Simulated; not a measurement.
# AlN₂H (triplet): from Hartree-Fock to the top rungs, cc-pVDZ, part 2 of 2

Gaussian basis; cc-pVDZ, core rule «outside noble gas», up to 7 orbitals frozen.

**7. CCSDT(Q) on ROHF**

Input file in.yaml:

```yaml
crystal:
  periodic: [false, false, false]
  atoms:
    - {symbol: N, position_ang: [0.000001, -0.146343, 2.357990]}
    - {symbol: Al, position_ang: [-0.000018, -0.038788, 0.578860]}
    - {symbol: N, position_ang: [-0.000004, -0.261109, -1.106120]}
    - {symbol: H, position_ang: [0.000020, 0.446240, -1.830730]}
basis:
  gaussian: {orbitals: cc-pVDZ}
magnetization: {spin_polarized: false, initial_magnetization: 2}
correlation: {method: ccsdt_q, electrons: outside_noble_gas}
```

On the command line:

```console
> dft run in.yaml --threads 1 --pin off --events-out ev --progress --plain --max-ram 2393MiB
```

What it wrote:

```text
Functional definition: HF
  name "HF"
  cite "Fock, Z. Phys. 61, 126 (1930) doi:10.1007/BF01340294"
  parent pbe
  exchange = exact_x
  correlation = 0
941 factors; integrals over basis functions are off by at most 1.9e-7 eV
mean field evaluation 1: about -9552.8242 eV, gradient 4.4e1 eV
mean field evaluation 2: about -9552.8271 eV, gradient 4.4e1 eV
mean field evaluation 4: about -9555.7106 eV, gradient 2.4e1 eV
mean field evaluation 8: about -9558.3720 eV, gradient 1.4e0 eV
mean field evaluation 16: about -9552.8242 eV, gradient 4.4e1 eV
mean field evaluation 32: about -9558.2901 eV, gradient 2.0e0 eV
mean field evaluation 64: about -9557.6688 eV, gradient 2.8e-1 eV
mean field evaluation 96: about -9557.1745 eV, gradient 1.3e-2 eV
mean field evaluation 128: about -9554.6120 eV, gradient 7.3e-2 eV
mean field evaluation 160: about -9551.8251 eV, gradient 1.1e-1 eV
mean field evaluation 192: about -9551.6388 eV, gradient 1.5e1 eV
mean field evaluation 224: about -9554.7817 eV, gradient 1.2e1 eV
mean field evaluation 256: about -9557.6684 eV, gradient 2.1e-1 eV
mean field evaluation 288: about -9556.4994 eV, gradient 2.4e0 eV
mean field evaluation 320: about -9555.1979 eV, gradient 1.6e1 eV
mean field evaluation 352: about -9555.4996 eV, gradient 3.0e-2 eV
mean field evaluation 384: about -9551.8250 eV, gradient 1.7e-2 eV
mean field evaluation 416: about -9552.2010 eV, gradient 4.8e0 eV
mean field -9558.40112908 eV, -351.2647625769 hartree, gradient 8.0e-6 eV, S^2 2.000000; 14 other end points of the search recorded, 0 dependent functions left out
mean field evaluation 448: about -9558.5783 eV, gradient 4.1e-1 eV
mean field evaluation 480: about -9558.5820 eV, gradient 3.1e-1 eV
mean field evaluation 512: about -9558.3815 eV, gradient 2.0e0 eV
mean field evaluation 544: about -9558.5587 eV, gradient 8.9e-1 eV
mean field evaluation 576: about -9558.5778 eV, gradient 8.9e-1 eV
mean field evaluation 608: about -9558.7267 eV, gradient 3.6e-3 eV
mean field evaluation 640: about -9558.7130 eV, gradient 2.4e-1 eV
mean field evaluation 672: about -9555.9869 eV, gradient 2.9e0 eV
mean field evaluation 704: about -9558.6614 eV, gradient 1.6e0 eV
determinant -9558.40112908 eV, -351.2647625769 hartree, with singles and doubles -9568.27439720 eV, -351.6275984876 hartree
determinant -9557.66953299 eV, -351.2378769162 hartree, with singles and doubles -9567.74917091 eV, -351.6082967778 hartree
determinant -9557.57883924 eV, -351.2345439825 hartree, with singles and doubles -9567.39389598 eV, -351.5952406647 hartree
determinant -9557.17450079 eV, -351.2196848184 hartree, with singles and doubles -9567.09926989 eV, -351.5844133555 hartree
determinant -9557.11946387 eV, -351.2176622491 hartree, with singles and doubles -9568.09270948 eV, -351.6209215871 hartree
determinant -9557.11503023 eV, -351.2174993158 hartree, with singles and doubles -9567.01089037 eV, -351.5811654684 hartree
determinant -9556.31159940 eV, -351.1879737773 hartree, with singles and doubles -9567.13645931 eV, -351.5857800415 hartree
determinant -9555.49961001 eV, -351.1581337176 hartree, with singles and doubles -9565.51854484 eV, -351.5263227817 hartree
determinant -9558.40112908 eV, -351.2647625769 hartree, with singles and doubles -9568.30550789 eV, -351.6287417844 hartree
determinant -9557.66953299 eV, -351.2378769162 hartree, with singles and doubles -9568.00627836 eV, -351.6177453020 hartree
determinant -9557.11946387 eV, -351.2176622491 hartree, with singles and doubles -9568.19823826 eV, -351.6247996984 hartree
mean field evaluation 736: about -9558.4011 eV, gradient 8.0e-5 eV
unrestricted determinant -9558.72677387 eV, -351.2767298020 hartree, S^2 2.5309
7 core orbitals not correlated: weight in the atoms' cores, before any rotation towards them, 1.000 or more for the frozen orbitals, at most 0.000 for the correlated occupied ones
reference -9558.40112908 eV, -351.2647625769 hartree; 8, 6 occupied and 36, 38 virtual orbitals, 941 factors
second order -9.15663360 eV of doubles, -0.09233439 eV of singles
cycle   1  -9.31824852 eV  change   -6.8e-2 eV  update   1.6e-1
cycle   2  -9.80973395 eV  change   -4.9e-1 eV  update   1.2e-1
cycle   3  -10.20586147 eV  change   -4.0e-1 eV  update   5.5e-2
cycle   4  -10.34022079 eV  change   -1.3e-1 eV  update   3.3e-2
cycle   5  -10.32131423 eV  change    1.9e-2 eV  update   2.8e-2
cycle   6  -10.32353466 eV  change   -2.2e-3 eV  update   2.1e-2
cycle   7  -10.36068113 eV  change   -3.7e-2 eV  update   1.6e-2
cycle   8  -10.40215691 eV  change   -4.1e-2 eV  update   1.4e-2
cycle   9  -10.41305865 eV  change   -1.1e-2 eV  update   7.9e-3
cycle  10  -10.42947838 eV  change   -1.6e-2 eV  update   6.1e-3
cycle  11  -10.41910306 eV  change    1.0e-2 eV  update   3.9e-3
cycle  12  -10.42333714 eV  change   -4.2e-3 eV  update   2.6e-3
cycle  13  -10.42683344 eV  change   -3.5e-3 eV  update   1.9e-3
cycle  14  -10.42436974 eV  change    2.5e-3 eV  update   1.3e-3
cycle  15  -10.42615945 eV  change   -1.8e-3 eV  update   9.2e-4
cycle  16  -10.42614041 eV  change    1.9e-5 eV  update   6.7e-4
cycle  17  -10.42594500 eV  change    2.0e-4 eV  update   5.3e-4
cycle  18  -10.42630187 eV  change   -3.6e-4 eV  update   3.4e-4
cycle  19  -10.42631773 eV  change   -1.6e-5 eV  update   2.5e-4
cycle  20  -10.42623853 eV  change    7.9e-5 eV  update   1.5e-4
cycle  21  -10.42617972 eV  change    5.9e-5 eV  update   1.2e-4
cycle  22  -10.42623341 eV  change   -5.4e-5 eV  update   8.7e-5
cycle  23  -10.42618354 eV  change    5.0e-5 eV  update   7.5e-5
cycle  24  -10.42619010 eV  change   -6.6e-6 eV  update   6.6e-5
cycle  25  -10.42621988 eV  change   -3.0e-5 eV  update   4.9e-5
cycle  26  -10.42623762 eV  change   -1.8e-5 eV  update   3.8e-5
cycle  27  -10.42623083 eV  change    6.8e-6 eV  update   2.8e-5
cycle  28  -10.42623483 eV  change   -4.0e-6 eV  update   2.2e-5
cycle  29  -10.42622376 eV  change    1.1e-5 eV  update   1.6e-5
cycle  30  -10.42621225 eV  change    1.2e-5 eV  update   1.1e-5
cycle  31  -10.42619930 eV  change    1.3e-5 eV  update   7.4e-6
cycle  32  -10.42620052 eV  change   -1.2e-6 eV  update   5.8e-6
cycle  33  -10.42620028 eV  change    2.4e-7 eV  update   3.9e-6
cycle  34  -10.42620257 eV  change   -2.3e-6 eV  update   3.0e-6
cycle  35  -10.42620532 eV  change   -2.7e-6 eV  update   2.4e-6
cycle  36  -10.42620826 eV  change   -2.9e-6 eV  update   1.8e-6
cycle  37  -10.42620914 eV  change   -8.9e-7 eV  update   1.2e-6
perturbative correction -0.06530194 eV, -0.0023998022 hartree
Total energy: -9568.89264017 eV, -351.6503184979 hartree
```

It took 4.1 min on 1 thread of Arm Neoverse V2, shared host; peak memory 0.99 GiB.

From the report: correlation -10.4915 eV; T1 0.075; largest double amplitude 0.12.

**8. CCSDT(Q) on UHF**

Edit in.yaml of step 7 so:

```diff
@@ -9,3 +9,3 @@
   gaussian: {orbitals: cc-pVDZ}
-magnetization: {spin_polarized: false, initial_magnetization: 2}
+magnetization: {spin_polarized: true, initial_magnetization: 2}
 correlation: {method: ccsdt_q, electrons: outside_noble_gas}
```

Launched as before.

What it wrote:

```text
Functional definition: HF
  name "HF"
  cite "Fock, Z. Phys. 61, 126 (1930) doi:10.1007/BF01340294"
  parent pbe
  exchange = exact_x
  correlation = 0
941 factors; integrals over basis functions are off by at most 1.9e-7 eV
mean field evaluation 1: about -9553.2125 eV, gradient 3.1e1 eV
mean field evaluation 2: about -9553.2154 eV, gradient 3.1e1 eV
mean field evaluation 4: about -9558.4206 eV, gradient 3.6e0 eV
mean field evaluation 8: about -9558.5858 eV, gradient 3.0e-1 eV
mean field evaluation 16: about -9558.6751 eV, gradient 1.0e0 eV
mean field evaluation 32: about -9558.7268 eV, gradient 2.2e-6 eV
mean field evaluation 64: about -9554.3154 eV, gradient 2.0e-4 eV
mean field evaluation 96: about -9558.5451 eV, gradient 2.4e-4 eV
mean field evaluation 128: about -9558.6575 eV, gradient 1.6e0 eV
mean field evaluation 160: about -9554.7866 eV, gradient 8.8e0 eV
mean field evaluation 192: about -9557.2907 eV, gradient 1.5e0 eV
mean field evaluation 224: about -9557.9995 eV, gradient 3.5e-1 eV
mean field evaluation 256: about -9554.3279 eV, gradient 1.0e1 eV
mean field evaluation 288: about -9557.3934 eV, gradient 9.9e-1 eV
mean field evaluation 320: about -9557.2899 eV, gradient 1.8e0 eV
mean field evaluation 352: about -9557.4247 eV, gradient 2.2e0 eV
mean field evaluation 384: about -9558.5558 eV, gradient 4.9e-1 eV
mean field evaluation 416: about -9558.3711 eV, gradient 1.2e0 eV
mean field evaluation 448: about -9557.7828 eV, gradient 5.1e-1 eV
mean field evaluation 480: about -9557.9548 eV, gradient 9.7e-1 eV
mean field evaluation 512: about -9557.7872 eV, gradient 2.4e-3 eV
mean field evaluation 544: about -9557.8317 eV, gradient 8.9e-5 eV
mean field evaluation 576: about -9557.5394 eV, gradient 2.1e0 eV
mean field evaluation 608: about -9557.5041 eV, gradient 9.2e-1 eV
mean field evaluation 640: about -9553.8901 eV, gradient 1.4e1 eV
mean field evaluation 672: about -9557.0216 eV, gradient 1.6e0 eV
mean field evaluation 704: about -9558.6325 eV, gradient 3.8e-1 eV
mean field evaluation 736: about -9556.3365 eV, gradient 3.1e-2 eV
mean field -9558.72677387 eV, -351.2767298020 hartree, gradient 2.2e-6 eV, S^2 2.530866; 26 other end points of the search recorded, 0 dependent functions left out
determinant -9558.72677387 eV, -351.2767298020 hartree, with singles and doubles -9568.22139908 eV, -351.6256508428 hartree
determinant -9558.72674745 eV, -351.2767288310 hartree, with singles and doubles -9568.22139017 eV, -351.6256505153 hartree
determinant -9558.63969451 eV, -351.2735296947 hartree, with singles and doubles -9568.30824053 eV, -351.6288422071 hartree
determinant -9558.63775774 eV, -351.2734585196 hartree, with singles and doubles -9568.30789765 eV, -351.6288296067 hartree
determinant -9558.56845193 eV, -351.2709115782 hartree, with singles and doubles -9568.19992427 eV, -351.6248616581 hartree
determinant -9558.54506625 eV, -351.2700521702 hartree, with singles and doubles -9568.26117291 eV, -351.6271125040 hartree
determinant -9558.00191633 eV, -351.2500917789 hartree, with singles and doubles -9567.33943290 eV, -351.5932391835 hartree
determinant -9557.83169748 eV, -351.2438363513 hartree, with singles and doubles -9567.25279376 eV, -351.5900552538 hartree
determinant -9557.78716126 eV, -351.2421996755 hartree, with singles and doubles -9567.31569067 eV, -351.5923666727 hartree
determinant -9557.78713905 eV, -351.2421988594 hartree, with singles and doubles -9567.31567995 eV, -351.5923662786 hartree
determinant -9557.55148504 eV, -351.2335387343 hartree, with singles and doubles -9567.20165433 eV, -351.5881759144 hartree
determinant -9557.37310193 eV, -351.2269832756 hartree, with singles and doubles -9567.21116305 eV, -351.5885253536 hartree
determinant -9556.34138292 eV, -351.1890683016 hartree, with singles and doubles -9564.79578409 eV, -351.4997618138 hartree
determinant -9558.72677387 eV, -351.2767298020 hartree, with singles and doubles -9568.29194681 eV, -351.6282434241 hartree
determinant -9558.72674745 eV, -351.2767288310 hartree, with singles and doubles -9568.29194111 eV, -351.6282432146 hartree
determinant -9558.63969451 eV, -351.2735296947 hartree, with singles and doubles -9568.32501768 eV, -351.6294587561 hartree
determinant -9558.63775774 eV, -351.2734585196 hartree, with singles and doubles -9568.32039174 eV, -351.6292887561 hartree
determinant -9558.56845193 eV, -351.2709115782 hartree, with singles and doubles -9568.27157639 eV, -351.6274948251 hartree
determinant -9558.54506625 eV, -351.2700521702 hartree, with singles and doubles -9568.30285802 eV, -351.6286444035 hartree
7 core orbitals not correlated: weight in the atoms' cores, before any rotation towards them, 1.000 or more for the frozen orbitals, at most 0.000 for the correlated occupied ones
reference -9558.63775774 eV, -351.2734585195 hartree; 8, 6 occupied and 36, 38 virtual orbitals, 941 factors
second order -8.65604753 eV of doubles, -0.00000000 eV of singles
cycle   1  -8.96673580 eV  change   -3.1e-1 eV  update   1.4e-1
cycle   2  -9.48359048 eV  change   -5.2e-1 eV  update   8.3e-2
cycle   3  -10.01127621 eV  change   -5.3e-1 eV  update   6.0e-2
cycle   4  -10.13926363 eV  change   -1.3e-1 eV  update   3.5e-2
cycle   5  -10.11886575 eV  change    2.0e-2 eV  update   2.3e-2
cycle   6  -10.13727379 eV  change   -1.8e-2 eV  update   1.5e-2
cycle   7  -10.17481223 eV  change   -3.8e-2 eV  update   9.1e-3
cycle   8  -10.18080453 eV  change   -6.0e-3 eV  update   6.5e-3
cycle   9  -10.18064134 eV  change    1.6e-4 eV  update   4.9e-3
cycle  10  -10.18995475 eV  change   -9.3e-3 eV  update   3.5e-3
cycle  11  -10.18670393 eV  change    3.3e-3 eV  update   2.6e-3
cycle  12  -10.18679955 eV  change   -9.6e-5 eV  update   1.9e-3
cycle  13  -10.18837953 eV  change   -1.6e-3 eV  update   1.3e-3
cycle  14  -10.18831742 eV  change    6.2e-5 eV  update   8.7e-4
cycle  15  -10.18852187 eV  change   -2.0e-4 eV  update   6.4e-4
cycle  16  -10.18908749 eV  change   -5.7e-4 eV  update   3.8e-4
cycle  17  -10.18937493 eV  change   -2.9e-4 eV  update   2.9e-4
cycle  18  -10.18938312 eV  change   -8.2e-6 eV  update   2.2e-4
cycle  19  -10.18949345 eV  change   -1.1e-4 eV  update   1.7e-4
cycle  20  -10.18957660 eV  change   -8.3e-5 eV  update   1.3e-4
cycle  21  -10.18948784 eV  change    8.9e-5 eV  update   1.0e-4
cycle  22  -10.18945581 eV  change    3.2e-5 eV  update   7.9e-5
cycle  23  -10.18948008 eV  change   -2.4e-5 eV  update   5.9e-5
cycle  24  -10.18946313 eV  change    1.7e-5 eV  update   4.3e-5
cycle  25  -10.18945600 eV  change    7.1e-6 eV  update   3.2e-5
cycle  26  -10.18948768 eV  change   -3.2e-5 eV  update   2.2e-5
cycle  27  -10.18950248 eV  change   -1.5e-5 eV  update   1.8e-5
cycle  28  -10.18950186 eV  change    6.2e-7 eV  update   1.2e-5
cycle  29  -10.18950839 eV  change   -6.5e-6 eV  update   8.8e-6
cycle  30  -10.18951338 eV  change   -5.0e-6 eV  update   5.8e-6
cycle  31  -10.18951084 eV  change    2.5e-6 eV  update   4.2e-6
cycle  32  -10.18950946 eV  change    1.4e-6 eV  update   2.8e-6
cycle  33  -10.18950964 eV  change   -1.7e-7 eV  update   2.1e-6
cycle  34  -10.18950769 eV  change    2.0e-6 eV  update   1.5e-6
cycle  35  -10.18950596 eV  change    1.7e-6 eV  update   1.2e-6
cycle  36  -10.18950588 eV  change    7.9e-8 eV  update   8.5e-7
perturbative correction -0.09204048 eV, -0.0033824251 hartree
Total energy: -9568.91930410 eV, -351.6512983791 hartree
```

Run time: 4.1 min. Hardware: 1 thread of Arm Neoverse V2, shared host; peak memory 0.78 GiB.

From the report: ⟨S²⟩ of the determinant 2.332 (pure triplet: 2.00); correlation -10.2815 eV; T1 0.064; largest double amplitude 0.13.

**9. Misses and costs**

No level here is safe as a reference; RCCSDT(Q) serves as a yardstick only. Rows without a time come out of other runs: HF, MP2 and CCSD of CCSD(T), CCSDT of CCSDT(Q).

Differences are taken before rounding.

```
   method  energy from the lowest RHF (kcal/mol)  from RCCSDT(Q) (kcal/mol)     time
      RHF                                   0.00                    +241.94         
      UHF                                  -7.51                    +234.43    3.5 s
     RMP2                                -213.29                     +28.66         
     UMP2                                -205.07                     +36.87         
     CISD                                -203.74                     +38.21    9.5 s
    RCCSD                                -228.40                     +13.54         
    UCCSD                                -228.74                     +13.20         
 RCCSD(T)                                -238.75                      +3.19     16 s
 UCCSD(T)                                -238.23                      +3.72     29 s
  BCCD(T)                                -238.54                      +3.41     16 s
   RCCSDT                                -240.44                      +1.51         
   UCCSDT                                -240.44                      +1.51         
RCCSDT(Q)                                -241.94                          0  4.1 min
UCCSDT(Q)                                -242.56                      -0.61  4.1 min
```

Among the levels timed on like hardware and quicker than the yardstick, those that no quicker one beats, quickest first: UHF (3.5 s, +234.43 kcal/mol); CISD (9.5 s, +38.21 kcal/mol); RCCSD(T) (16 s, +3.19 kcal/mol).

**10. Summary of results**

The summary covers parts 1 to 2.

```
                      quantity            value
RCCSDT(Q) below the RHF energy      -10.4916 eV
           RMP2 from RCCSDT(Q)  +28.66 kcal/mol
           UMP2 from RCCSDT(Q)  +36.87 kcal/mol
          RCCSD from RCCSDT(Q)  +13.54 kcal/mol
       RCCSD(T) from RCCSDT(Q)   +3.19 kcal/mol
       UCCSD(T) from RCCSDT(Q)   +3.72 kcal/mol
      UCCSDT(Q) from RCCSDT(Q)   -0.61 kcal/mol
                 T1 diagnostic            0.054
```

In words: RCCSD(T) lands +3.19 kcal/mol from the yardstick (1.3 % of the correlation energy). CCSD(T) misses by +3.19 kcal/mol on the restricted determinant and by +3.72 kcal/mol on the unrestricted one; the two need not hold the same state or core. Coupled cluster took another determinant than the lowest Hartree-Fock one. Warnings: spin contamination; coupled cluster took another determinant than the lowest; large T1 diagnostic.
